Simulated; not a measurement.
# SiH₃O (doublet): correlated methods under varied settings at a displaced geometry (v1)

What do other methods and options give for SiH₃O (doublet) at this geometry, and how long do they take?

Method: the settings change from run to run; program: unnamed code, Gaussian basis.

23 further runs of the same task are left out: 3 for a known fault of the program, 9 that didn't finish, 11 set aside as unsound or not needed.

## 1. What is computed

The geometry is a PBE0/def2-TZVP stationary point (not a proven minimum) with its atoms shifted at random (size 0.040 Å).

5 atoms, charge 0, spin multiplicity 2.

Atoms are counted from 1 here; the program's logs count them from 0.

Bond lengths: Si1–O2 1.669 Å, Si1–H3 1.533 Å, Si1–H4 1.485 Å, Si1–H5 1.505 Å. Angles: O2–Si1–H3 98.3°, O2–Si1–H4 111.9°, O2–Si1–H5 108.5°, H3–Si1–H4 112.5°, H3–Si1–H5 117.1°, H4–Si1–H5 108.1°.

## 2. NEVPT4(SD)(1,5)/STO-3G

in.yaml

```yaml
crystal:
  periodic: [false, false, false]
  atoms:
    - {symbol: Si, position_ang: [0.006616, 0.005053, 0.539795]}
    - {symbol: O, position_ang: [-0.020234, -0.011087, -1.128442]}
    - {symbol: H, position_ang: [1.525956, 0.048107, 0.736434]}
    - {symbol: H, position_ang: [-0.673271, 1.203356, 1.093127]}
    - {symbol: H, position_ang: [-0.715844, -1.216268, 1.041637]}
basis:
  gaussian: {orbitals: STO-3G}
magnetization: {spin_polarized: false, initial_magnetization: 1}
correlation: {method: fic_nevpt4_sd, electrons: outside_noble_gas, active_space: {window: {electrons: 1, orbitals: 5}, states: [{multiplicity: 2, weights: [1, 1]}], root: 1}}
```

Run with:

```bash
$ dft run in.yaml --threads 1 --pin off --events-out ev --progress --plain --max-ram 2393MiB
```

What it wrote:

```text
Functional definition: HF
  name "HF"
  cite "Fock, Z. Phys. 61, 126 (1930) doi:10.1007/BF01340294"
  parent pbe
  exchange = exact_x
  correlation = 0
288 factors; integrals over basis functions are off by at most 4.4e-8 eV
mean field evaluation 1: about -9822.1741 eV, gradient 2.5e1 eV
mean field evaluation 2: about -9822.1878 eV, gradient 2.5e1 eV
mean field evaluation 4: about -9827.4417 eV, gradient 2.6e0 eV
mean field evaluation 8: about -9827.5040 eV, gradient 3.2e-2 eV
mean field evaluation 16: about -9827.5014 eV, gradient 9.0e-2 eV
mean field evaluation 32: about -9827.5010 eV, gradient 3.9e-2 eV
mean field -9827.50222851 eV, -361.1540455774 hartree, gradient 4.6e-6 eV, S^2 0.750000; 6 other end points of the search recorded, 0 dependent functions left out
reference -9827.50222851 eV, -361.1540455774 hartree; 13, 12 occupied and 4, 5 virtual orbitals, 288 factors
state -9827.27207320 eV, -361.1455875257 hartree
state -9814.43695445 eV, -360.6739056116 hartree
state -9827.27207320 eV, -361.1455875257 hartree; corrected -9829.54817573 eV, -361.2292327509 hartree
state -9814.43695445 eV, -360.6739056116 hartree; corrected -9817.05180460 eV, -360.7699995824 hartree
Total energy: -9817.05180460 eV, -360.7699995824 hartree
```

Wall time 0.33 s (1 thread of Arm Neoverse V2, shared host).

From the report: 5 determinants; active occupations (of the averaged states) 0.50, 0.50, 0.00, 0.00, 0.00.

## 3. CCSD/6-31++G**

in.yaml

```yaml
crystal:
  periodic: [false, false, false]
  atoms:
    - {symbol: Si, position_ang: [0.006616, 0.005053, 0.539795]}
    - {symbol: O, position_ang: [-0.020234, -0.011087, -1.128442]}
    - {symbol: H, position_ang: [1.525956, 0.048107, 0.736434]}
    - {symbol: H, position_ang: [-0.673271, 1.203356, 1.093127]}
    - {symbol: H, position_ang: [-0.715844, -1.216268, 1.041637]}
basis:
  gaussian: {orbitals: "6-31++G**"}
magnetization: {spin_polarized: true, initial_magnetization: 1}
hamiltonian: {xc: {name: B3LYP}}
correlation: {method: ccsd, electrons: outside_noble_gas}
accuracy: high
output: {forces: true}
```

Launched as before.

What it wrote, cut to the lines that bear on the results:

```text
Functional definition: B3LYP
  name "B3LYP"
  cite "Stephens, Devlin, Chabalowski & Frisch, J. Phys. Chem. 98, 11623 (1994) doi:10.1021/j100096a001"
  cite "Becke, Phys. Rev. A 38, 3098 (1988) doi:10.1103/PhysRevA.38.3098"
  cite "Lee, Yang & Parr, Phys. Rev. B 37, 785 (1988) doi:10.1103/PhysRevB.37.785"
  cite "Vosko, Wilk & Nusair, Can. J. Phys. 58, 1200 (1980) doi:10.1139/p80-159"
[...]
1197 factors; integrals over basis functions are off by at most 4.0e-9 eV
[...]
mean field -9972.11107964 eV, -366.4683228372 hartree, gradient 8.1e-8 eV, S^2 0.754122; 4 other end points of the search recorded, 0 dependent functions left out
6 core orbitals not correlated: weight in the atoms' cores, before any rotation towards them, 1.000 or more for the frozen orbitals, at most 0.000 for the correlated occupied ones
reference -9945.18258558 eV, -365.4787189330 hartree; 7, 6 occupied and 47, 48 virtual orbitals, 1197 factors
second order -7.02953991 eV of doubles, -0.36408385 eV of singles
cycle   1  -7.56367063 eV  change   -1.7e-1 eV  update   7.7e-2
[...]
cycle  37  -7.88516109 eV  change   7.7e-10 eV  update  9.6e-10
[...]
Total energy: -9953.06774666 eV, -365.7684932582 hartree
Atom 0 at     0.006616     0.005053     0.539795 Å, force     0.304273    -0.156815     0.869860 eV/Å
Atom 1 at    -0.020234    -0.011087    -1.128442 Å, force    -0.039620     0.022418    -0.947654 eV/Å
Atom 2 at     1.525956     0.048107     0.736434 Å, force    -0.976126    -0.126892     0.121909 eV/Å
Atom 3 at    -0.673271     1.203356     1.093127 Å, force     0.215795    -0.141367    -0.005343 eV/Å
Atom 4 at    -0.715844    -1.216268     1.041637 Å, force     0.495679     0.402655    -0.038772 eV/Å
Dipole moment:     0.004303    -0.002707     0.409021 e Å
```

It took 49 s on 1 thread of Arm Neoverse V2, shared host; peak memory 0.41 GiB.

From the report: ⟨S²⟩ of the determinant 0.754 (pure doublet: 0.75); correlation -7.8852 eV; T1 0.018; largest double amplitude 0.02. The orbitals are Kohn-Sham ones, so correlation energy and T1 don't compare with those on Hartree-Fock orbitals.

## 4. CISD/def2-TZVP

Edit in.yaml of step 3 so:

```diff
@@ -9,7 +9,6 @@
 basis:
-  gaussian: {orbitals: "6-31++G**"}
-magnetization: {spin_polarized: true, initial_magnetization: 1}
-hamiltonian: {xc: {name: B3LYP}}
-correlation: {method: ccsd, electrons: outside_noble_gas}
+  gaussian: {orbitals: def2-TZVP}
+magnetization: {spin_polarized: false, initial_magnetization: 1}
+correlation: {active_space: {ras: {orbitals: [6, 1, 73], electrons: 13, max_holes: 2, max_particles: 2}, fixed_orbitals: true}}
 accuracy: high
-output: {forces: true}
+scf: {lower_state_search: off}
```

Same command.

What it wrote:

```text
Functional definition: HF
  name "HF"
  cite "Fock, Z. Phys. 61, 126 (1930) doi:10.1007/BF01340294"
  parent pbe
  exchange = exact_x
  correlation = 0
these checks for a lower state are left out or cut short: stability, starts, cluster_reference, orbital_swaps, neighbouring_geometries, increment
1497 factors; integrals over basis functions are off by at most 3.8e-9 eV
mean field evaluation 1: about -9939.6421 eV, gradient 4.1e1 eV
mean field evaluation 2: about -9939.6540 eV, gradient 4.1e1 eV
mean field evaluation 4: about -9946.4474 eV, gradient 1.0e1 eV
mean field evaluation 8: about -9947.3362 eV, gradient 1.6e-1 eV
mean field evaluation 16: about -9947.3513 eV, gradient 2.4e-6 eV
mean field -9947.35127151 eV, -365.5584166711 hartree, gradient 3.8e-8 eV, S^2 0.750000; 0 other end points of the search recorded, 0 dependent functions left out
reference -9947.35127151 eV, -365.5584166711 hartree; 13, 12 occupied and 73, 74 virtual orbitals, 1497 factors
state -9956.00571058 eV, -365.8764614408 hartree
Total energy: -9956.00571058 eV, -365.8764614408 hartree
Checks for a lower state left out: stability, starts, cluster_reference, orbital_swaps, neighbouring_geometries, increment
```

It took 55 s on 1 thread of Arm Neoverse V2, shared host; peak memory 0.54 GiB.

From the report: 498,086 determinants.

## 5. All runs side by side

```tsv
level	correlated	functions	energy (eV)	time
NEVPT4(SD)(1,5)/STO-3G (excited root 1 of an average)	outside noble gas	17	-9817.0518	0.33 s
CCSD/6-31++G** (on B3LYP orbitals)	outside noble gas	60	-9953.0677	49 s
CISD/def2-TZVP	outside noble gas	86	-9956.0057	55 s
```

## 6. Outcome

| quantity | value |
| --- | --- |
| runs | 3 |
| quickest | NEVPT4(SD)(1,5)/STO-3G (excited root 1 of an average), 0.33 s |
| slowest | CISD/def2-TZVP, 55 s |

**Reading.** Total energies in different bases, with other cores or another treatment of relativity can't be set against each other. CISD/def2-TZVP took 165 times as long as NEVPT4(SD)(1,5)/STO-3G (excited root 1 of an average); the jobs differ in more than the method.
